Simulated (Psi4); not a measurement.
# CHCl3 (chloroform) at wB97X-V/6-311+G(d,p)

Aim: the vertical singlet–triplet gap of CHCl3 (chloroform) at wB97X-V/6-311+G**, from 2 runs. 

Program for the calculation: Psi4 1.11.

**Experimental background.**

NIST CCCBDB quotes, for the gas: dipole moment 1.01 D.

How close the calculation comes is told below.

### Step 1. The system as given

The species is CHCl3 (5 atoms), meant as a singlet with charge 0. SMILES: `ClC(Cl)Cl`. Geometry: relaxed at PBE0-D4/def2-TZVP.

Bond lengths: Cl1–C2 1.759 Å, C2–Cl3 1.759 Å, C2–Cl4 1.759 Å, C2–H5 1.085 Å. Angles: Cl1–C2–Cl3 111.2°, Cl1–C2–Cl4 111.2°, Cl3–C2–Cl4 111.1°, Cl1–C2–H5 107.7°, Cl3–C2–H5 107.7°, Cl4–C2–H5 107.7°.

### Step 2. A single-point energy at wB97X-V/6-311+G(d,p)

File job.json:

```json
{
  "schema_name": "qcschema_input",
  "schema_version": 1,
  "molecule": {
    "schema_name": "qcschema_molecule",
    "schema_version": 2,
    "symbols": ["Cl", "C", "Cl", "Cl", "H"],
    "geometry": [-1.2689133, 0.74304031, 2.9200426, 0.09467528, 0.1642361, -0.05569023, 2.33165748, -2.28932761, 0.10659945, -2.23458225, -0.48528167, -2.33670304, 1.07714389, 1.86733287, -0.63428657],
    "molecular_charge": 0,
    "molecular_multiplicity": 1,
    "fix_symmetry": "c1",
    "fix_com": true,
    "fix_orientation": true
  },
  "driver": "energy",
  "model": {
    "method": "wb97x-v",
    "basis": "6-311+G**"
  },
  "keywords": {
    "reference": "rks",
    "puream": true,
    "e_convergence": 1e-09,
    "d_convergence": 1e-08,
    "scf_type": "pk",
    "dft_radial_points": 99,
    "dft_spherical_points": 590
  }
}
```

Started as:

```sh
$ psi4 --qcschema job.json -n 1 --memory 2200MB
```

stdout, shortened:

```text
[...]
  Running in c1 symmetry.
[...]
  Nuclear repulsion =  264.654464630443954
[...]
  Multiplicity = 1
[...]
  Nalpha       = 29
  Nbeta        = 29
[...]
    Number of basis functions: 118
[...]
   @RKS iter   1: -1419.08297609292958    2.94512e-02   2.56286e-03 DIIS/ADIIS
[...]
   @RKS iter  10: -1419.11869316934963   -3.84262e-11   8.34352e-09 DIIS
[...]
    Orbital Energies [Eh]
    ---------------------
    Doubly Occupied:
       1A   -101.570082     2A   -101.570073     3A   -101.570073
       4A    -10.464728     5A     -9.595117     6A     -9.595109
       7A     -9.595081     8A     -7.353512     9A     -7.353502
      10A     -7.353500    11A     -7.341925    12A     -7.341914
      13A     -7.341913    14A     -7.341839    15A     -7.341829
      16A     -7.341828    17A     -1.098083    18A     -0.982962
      19A     -0.982948    20A     -0.783895    21A     -0.636368
      22A     -0.595681    23A     -0.595675    24A     -0.470809
      25A     -0.470807    26A     -0.439688    27A     -0.439682
      28A     -0.435382    29A     -0.419924
[...]
  @RKS Final Energy: -1419.11869316934963
   => Energetics <=
    Nuclear Repulsion Energy =            264.6544646304439539
    One-Electron Energy =               -2484.3508385801687837
    Two-Electron Energy =                 868.4203122882523758
    DFT Exchange-Correlation Energy =     -68.0791879444984147
    Empirical Dispersion Energy =           0.0000000000000000
    VV10 Nonlocal Energy =                  0.2365564366217149
    Total Energy =                      -1419.1186931693496263
[...]
 Multipole Moments:
 ------------------------------------------------------------------------------------
     Multipole            Electronic (a.u.)      Nuclear  (a.u.)        Total (a.u.)
 ------------------------------------------------------------------------------------
 L = 1.  Multiply by 2.5417464519 to convert [e a0] to [Debye]
 Dipole X            :         18.5075979          -18.2760516            0.2315463
 Dipole Y            :         32.0854806          -31.6839230            0.4015576
 Dipole Z            :        -10.8967808           10.7605352           -0.1362456
 Magnitude           :                                                    0.4831408
[...]
```

The result, in JSON:

```text
{
 "driver": "energy",
 "model": {
  "method": "wb97x-v",
  "basis": "6-311+G**"
 },
 "success": true,
 "return_result": -1419.1186931693496,
 "properties": {
  "calcinfo_nbasis": 118,
  "calcinfo_nmo": 118,
  "calcinfo_nalpha": 29,
  "calcinfo_nbeta": 29,
  "calcinfo_natom": 5,
  "nuclear_repulsion_energy": 264.65446463044395,
  "return_energy": -1419.1186931693496,
  "scf_one_electron_energy": -2484.350838580169,
  "scf_two_electron_energy": 868.4203122882524,
  "scf_vv10_energy": 0.23655643662171494,
  "scf_xc_energy": -68.07918794449841,
  "scf_dipole_moment": [0.23154627467030764, 0.40155759408429503, -0.13624559460049213],
  "scf_total_energy": -1419.1186931693496,
  "scf_iterations": 10
 }
}
```

Wall time 88 s (1 thread of AMD EPYC 7R43 (Zen 3), shared host); peak memory 0.86 GiB.

### Step 3. The triplet

File chcl3.xyz:

```xyz
5
CHCl3
Cl    -0.671480     0.393200     1.545220
C      0.050100     0.086910    -0.029470
Cl     1.233860    -1.211460     0.056410
Cl    -1.182490    -0.256800    -1.236530
H      0.570000     0.988150    -0.335650
```

File calc.py:

```python
import psi4

psi4.set_memory('2200 MB')
psi4.set_num_threads(1)
psi4.set_output_file('output.dat', False)

with open('chcl3.xyz') as f:
    atoms = ''.join(f.readlines()[2:])
m = psi4.geometry('0 3\n' + atoms + 'symmetry c1\nno_reorient\nno_com')

psi4.set_options({
    'reference': 'uks',
    'puream': True,
    'e_convergence': 1e-09,
    'd_convergence': 1e-08,
    'scf_type': 'pk',
    'dft_radial_points': 99,
    'dft_spherical_points': 590,
    'maxiter': 100,
})

energy_value, wavefunction = psi4.energy('wb97x-v/6-311+G**', return_wfn=True)
print(f'total energy {energy_value:.8f} hartree = {energy_value * 27.211386:.5f} eV')
for k, v in sorted(psi4.core.scalar_variables().items()):
    print(f'{k:45s} {v:18.10f}')
```

Started as:

```sh
$ python calc.py
```

output.dat, shortened:

```text
[...]
  Running in c1 symmetry.
[...]
  Nuclear repulsion =  264.654464523761646
[...]
  Multiplicity = 3
[...]
  Nalpha       = 30
  Nbeta        = 28
[...]
    Number of basis functions: 118
[...]
   @UKS iter   1: -1418.84208051923792    2.70347e-01   2.17309e-03 DIIS/ADIIS
[...]
   @UKS iter  22: -1418.86852936724495   -1.22782e-11   9.05681e-09 DIIS
[...]
   @S^2 Observed:                2.009204470E+00
[...]
    Orbital Energies [Eh]
    ---------------------
    Alpha Occupied:
       1A   -101.593971     2A   -101.593885     3A   -101.593878
       4A    -10.402058     5A     -9.616806     6A     -9.616727
       7A     -9.616708     8A     -7.371888     9A     -7.371809
      10A     -7.371803    11A     -7.371672    12A     -7.371577
      13A     -7.371568    14A     -7.362254    15A     -7.362174
      16A     -7.362167    17A     -1.106560    18A     -1.003895
      19A     -1.003836    20A     -0.797457    21A     -0.640385
      22A     -0.610264    23A     -0.610249    24A     -0.499467
      25A     -0.499442    26A     -0.460106    27A     -0.460065
      28A     -0.458108    29A     -0.447851    30A     -0.179121
    Alpha Virtual:
[...]
  @UKS Final Energy: -1418.86852936724495
   => Energetics <=
    Nuclear Repulsion Energy =            264.6544645237616464
    One-Electron Energy =               -2483.5144508539956405
    Two-Electron Energy =                 867.8235370324987343
    DFT Exchange-Correlation Energy =     -68.0682491189177767
    Empirical Dispersion Energy =           0.0000000000000000
    VV10 Nonlocal Energy =                  0.2361690494077633
    Total Energy =                      -1418.8685293672449461
[...]
 Multipole Moments:
 ------------------------------------------------------------------------------------
     Multipole            Electronic (a.u.)      Nuclear  (a.u.)        Total (a.u.)
 ------------------------------------------------------------------------------------
 L = 1.  Multiply by 2.5417464519 to convert [e a0] to [Debye]
 Dipole X            :         18.4752857          -18.2760516            0.1992341
 Dipole Y            :         32.0298903          -31.6839230            0.3459673
 Dipole Z            :        -10.8775169           10.7605352           -0.1169817
 Magnitude           :                                                    0.4160197
[...]
```

The script printed:

```text
total energy -1418.86852937 hartree = -38609.37924 eV
CURRENT ENERGY                                  -1418.8685293672
CURRENT REFERENCE ENERGY                        -1418.8685293672
DD SOLVATION ENERGY                                 0.0000000000
DFT FUNCTIONAL TOTAL ENERGY                     -1418.8685293672
DFT TOTAL ENERGY                                -1418.8685293672
DFT VV10 ENERGY                                     0.2361690494
DFT XC ENERGY                                     -68.0682491189
GRID ELECTRONS ALPHA                               29.9999999932
GRID ELECTRONS BETA                                27.9999999888
GRID ELECTRONS TOTAL                               57.9999999820
NUCLEAR REPULSION ENERGY                          264.6544645238
ONE-ELECTRON ENERGY                             -2483.5144508540
PCM POLARIZATION ENERGY                             0.0000000000
PE ENERGY                                           0.0000000000
SCF ITERATION ENERGY                            -1418.8685293672
SCF ITERATIONS                                     22.0000000000
SCF TOTAL ENERGY                                -1418.8685293672
TWO-ELECTRON ENERGY                               867.8235370325
XC GRID RADIAL POINTS                              99.0000000000
XC GRID SPHERICAL POINTS                          590.0000000000
XC GRID TOTAL POINTS                           279541.0000000000
```

It took 3.1 min on 1 thread of AMD EPYC 7R43 (Zen 3), shared host; peak memory 0.85 GiB.

### Step 4. Results

Level: wB97X-V/6-311+G**.

| quantity | value |
| --- | --- |
| singlet: total energy | -1419.11869 Eh |
| singlet: dipole moment | 1.23 D |
| singlet: HOMO energy | -11.43 eV |
| singlet: LUMO energy | 1.18 eV |
| singlet: HOMO–LUMO gap | 12.60 eV |
| triplet: total energy | -1418.86853 Eh |
| triplet: dipole moment | 1.06 D |
| triplet: HOMO energy (highest over α and β) | -4.87 eV |
| triplet: ⟨S²⟩ | 2.009 |
| vertical energy of the triplet above the singlet | 6.807 eV |

At this shape the triplet lies 6.81 eV (157 kcal/mol) above the singlet. At wB97X-V/6-311+G**: The measured dipole moment is 1.01 D (NIST CCCBDB); the computed value is 0.22 D (22 %) too high.
